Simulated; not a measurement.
Rock-salt LiBr was calculated with r²SCAN0 (plane waves, PAW).

Numerical settings: plane-wave cutoff 520 eV, 8×8×8 k mesh, Fermi–Dirac smearing 0.01 eV, scalar-relativistic PAW data made under PBE.

Pressure at four volumes; x = ln(V/20.320 Å³). One pressure is withheld.

```json
[
 {"V (Å³/atom)": "19.304", "x": "-0.0513", "P (GPa)": "?"},
 {"V (Å³/atom)": "19.901", "x": "-0.0208", "P (GPa)": "0.630"},
 {"V (Å³/atom)": "20.320", "x": "0.0000", "P (GPa)": "0.003"},
 {"V (Å³/atom)": "21.336", "x": "0.0488", "P (GPa)": "-1.252"}
]
```

Task: Pass a parabola P(x) through the three rows shown, estimate the bulk modulus and its pressure derivative near zero pressure, and predict the withheld pressure.

Result: Slopes between the rows: (0.003 − (0.630))/(0.0000 − (-0.0208)) = -30.14 and (-1.252 − (0.003))/(0.0488 − (0.0000)) = -25.72 GPa. Their difference over the span 0.0696 is c = 4.42/0.0696 = 63.5 GPa, so P(x) = 0.630 + (-30.14)(x − (-0.0208)) + 63.5 (x − (-0.0208))(x − (0.0000)). At the middle row B = −dP/dx = −[-30.14 + 63.5 × 0.0208] = 28.8 GPa, and B′ = dB/dP = 2c/B = 4.4. At x = -0.0513 the parabola gives 1.649 GPa; the run gives 1.652 GPa. The Birch–Murnaghan fit to the energies at all volumes has B0 = 28.7 GPa and B′ = 4.4.

Measured, for comparison: bulk modulus 26.3 GPa (4 K, zero-point motion not removed; as tabulated in Doll and Stoll (1998), arXiv:cond-mat/9801031). Computed (rounded) less measured: bulk modulus +9 %.
